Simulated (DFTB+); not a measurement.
DFTB+ input (SCC-DFTB): The folder sk holds the Slater-Koster set scc that CP2K ships.

```
Geometry = xyzFormat {
2

S     -0.00000000    -0.00000000    -0.07925565
H      0.00000000     0.00000000     1.26809037
}
Hamiltonian = DFTB {
  SCC = Yes
  SCCTolerance = 1e-8
  MaxSCCIterations = 300
  Charge = -1
  SlaterKosterFiles = Type2FileNames {
    Prefix = "sk/"
    Separator = ""
    Suffix = ".spl"
    LowerCaseTypeName = Yes
  }
  MaxAngularMomentum {
    H = "s"
    S = "d"
  }
  Filling = Fermi { Temperature [K] = 0 }
}
ParserOptions { ParserVersion = 14 }
```

Output:

```
|===============================================================================
|
|  DFTB+ development version
|
|  Copyright (C) 2006 - 2025  DFTB+ developers group
|
|===============================================================================
|
|  When publishing results obtained with DFTB+, please cite the following
|  reference:
|
|    Recent Developments in DFTB+, a Software Package for Efficient Atomistic
|    Quantum Mechanical Simulations, J. Phys. Chem. A 129, 5373−5390 (2025).
|    [https://doi.org/10.1021/acs.jpca.5c01146]
|
|  You should also cite additional publications crediting the parametrization
|  data you use. Please consult the documentation of the SK-files for the
|  references.
|
|===============================================================================

Reading input file 'dftb_in.hsd'
Parser version: 14

--------------------------------------------------------------------------------
Reading SK-files:
./sk/ss.spl
./sk/sh.spl
./sk/hh.spl
Done.

Processed input in HSD format written to 'dftb_pin.hsd'

Starting initialization...
--------------------------------------------------------------------------------
WARNING!
-> Dipole printed for a charged system : origin dependent quantity
Mode:                        Static calculation
Self consistent charges:     Yes
SCC-tolerance:                 0.100000E-07
Max. scc iterations:                    300
Shell resolved Hubbard:      No
Spin polarisation:           No
Nr. of up electrons:             4.000000
Nr. of down electrons:           4.000000
Periodic boundaries:         No
Electronic solver:           Relatively robust
Mixer:                       Broyden mixer
Mixing parameter:                  0.200000
Nr. of chrg. vec. in memory:            300
Max. SCC-cycles:                        300
Electronic temperature:              0.100000E-07 H      0.272114E-06 eV
Initial charges:             Set automatically (system chrg:  -0.100E+01)
Included shells:             S:  s, p, d
                             H:  s
Extra options:
                             Mulliken analysis

--------------------------------------------------------------------------------

***  Geometry step: 0

 iSCC Total electronic   Diff electronic      SCC error
    1   -0.27834992E+01    0.00000000E+00    0.26473861E+00
    2   -0.27851072E+01   -0.27834992E+01    0.18059588E+00
    3   -0.27865156E+01   -0.16080087E-02    0.80160732E-03
    4   -0.27865157E+01   -0.14084641E-02    0.18546271E-05
>> Charges saved for restart in charges.bin
    5   -0.27865157E+01   -0.27894662E-07    0.13975487E-10

Total Energy:                       -2.7787714691 H          -75.6142 eV
Extrapolated to 0K:                 -2.7787714691 H          -75.6142 eV
Total Mermin free energy:           -2.7787714691 H          -75.6142 eV
Force related energy:               -2.7787714691 H          -75.6142 eV

 Fermi distribution function

Calculation with static geometry

********************************************************************************
 iSCC Total electronic   Diff electronic      SCC error
    5   -0.27865157E+01   -0.27894662E-07    0.13975487E-10
********************************************************************************

 Total charge:    -1.00000000

 Atomic gross charges (e)
 Atom           Charge
    1      -1.02322370
    2       0.02322370

Nr. of electrons (up):      8.00000000
Atom populations (up)
 Atom       Population
    1       7.02322370
    2       0.97677630

l-shell populations (up)
 Atom Sh.   l       Population
    1   1   0       1.87453002
    1   2   1       5.16583983
    1   3   2      -0.01714615
    2   1   0       0.97677630

Orbital populations (up)
 Atom Sh.   l   m       Population  Label
    1   1   0   0       1.87453002  s
    1   2   1  -1       2.00000000  p_y
    1   2   1   0       1.16583983  p_z
    1   2   1   1       2.00000000  p_x
    1   3   2  -2       0.00000000  d_xy
    1   3   2  -1       0.00000000  d_yz
    1   3   2   0      -0.01714615  d_z2
    1   3   2   1       0.00000000  d_xz
    1   3   2   2       0.00000000  d_x2-y2
    2   1   0   0       0.97677630  s

Fermi level:                         0.2340771666 H            6.3696 eV
Band energy:                         0.0317562467 H            0.8641 eV
TS:                                  0.0000000000 H            0.0000 eV
Band free energy (E-TS):             0.0317562467 H            0.8641 eV
Extrapolated E(0K):                  0.0317562467 H            0.8641 eV
Input / Output electrons (q):      8.0000000000      8.0000000000

Energy H0:                          -2.9804727492 H          -81.1028 eV
Energy SCC:                          0.1939570835 H            5.2778 eV
Total Electronic energy:            -2.7865156657 H          -75.8249 eV
Repulsive energy:                    0.0077441966 H            0.2107 eV
Total energy:                       -2.7787714691 H          -75.6142 eV
Extrapolated to 0:                  -2.7787714691 H          -75.6142 eV
Total Mermin free energy:           -2.7787714691 H          -75.6142 eV
Force related energy:               -2.7787714691 H          -75.6142 eV

Non-constrained calculation

SCC converged

Warning: dipole moment is not defined absolutely!
Dipole moment:    0.00000000    0.00000000    0.20890168 au
Dipole moment:    0.00000000    0.00000000    0.53097514 Debye
```

The dipole moment of an ion depends on the origin.
